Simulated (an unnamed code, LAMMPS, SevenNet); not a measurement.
# Elastic constant C11 of bcc Mo: levels of theory against measurement

Reference value: 478 GPa (measured, 0 K, 300 K values taken to 0 K by the source's computed thermal shift; zero-point effects included; as tabulated in Gong and Corso (2024), arXiv:2406.16634).

```
level (code)                        value (GPa)  cell (Å³/atom)
----------------------------------  -----------  --------------
SevenNet-0 (SevenNet)                (withheld)           15.89
SNAP Mo_Chen_PRM2017.snap (LAMMPS)   (withheld)           15.78
SNAP Mo_Zuo_JPCA2020.snap (LAMMPS)          457           15.92
LDA (unnamed code)                                509           15.06
PBE (unnamed code)                                458           15.79
PBEsol (unnamed code)                             491           15.33
r²SCAN (unnamed code)                             488           15.64
HSE06 (unnamed code)                              514           15.43
```

Question: Complete the blanks.

Answer: 
- SevenNet-0 (SevenNet), value (GPa): 328
- SNAP Mo_Chen_PRM2017.snap (LAMMPS), value (GPa): 473

Differences against the reference: SevenNet-0 -31 %, SNAP Mo_Chen_PRM2017.snap -1.0 %, SNAP Mo_Zuo_JPCA2020.snap -4.4 %, LDA +6.5 %, PBE -4.2 %, PBEsol +2.7 %, r²SCAN +2.1 %, HSE06 +7.5 %.

Leaving aside SNAP Mo_Chen_PRM2017.snap, SNAP Mo_Zuo_JPCA2020.snap, which can be fitted to such values or carry a doubt: Nearest, and too close to rank with a margin of 5.0 % (twice that across the reference) picked here for doubts on the reference and the settings, and for temperature and zero-point motion: r²SCAN (+2.1 %), PBEsol (+2.7 %), PBE (-4.2 %), LDA (+6.5 %). Farthest off: SevenNet-0 (-31 %). Within 20 %: LDA, PBE, PBEsol, r²SCAN, HSE06. Of the first-principles levels, DFT without exact exchange (LDA, PBE, PBEsol, r²SCAN) would do here.

The reference is taken to 0 K but still includes zero-point effects, while the calculations are for a static lattice, so the differences are not the levels' errors alone.  LDA, PBE, PBEsol, r²SCAN, HSE06: shear constants of such metals converge slowly with the k mesh. HSE06: hybrids on metals are sensitive to the k mesh. Each level is taken at its own relaxed cell. Cutoffs and k meshes differ between the levels. The unnamed code's density-functional and Hartree–Fock values are scalar-relativistic unless marked +SOC, with PAW data made under PBE.

Machine-learned potentials (SNAP Mo_Chen_PRM2017.snap, SNAP Mo_Zuo_JPCA2020.snap, SevenNet-0) are trained on DFT data, which may include these solids.

Differences are worked out from the printed values.

The unnamed code is a quantum-chemistry and plane-wave program.
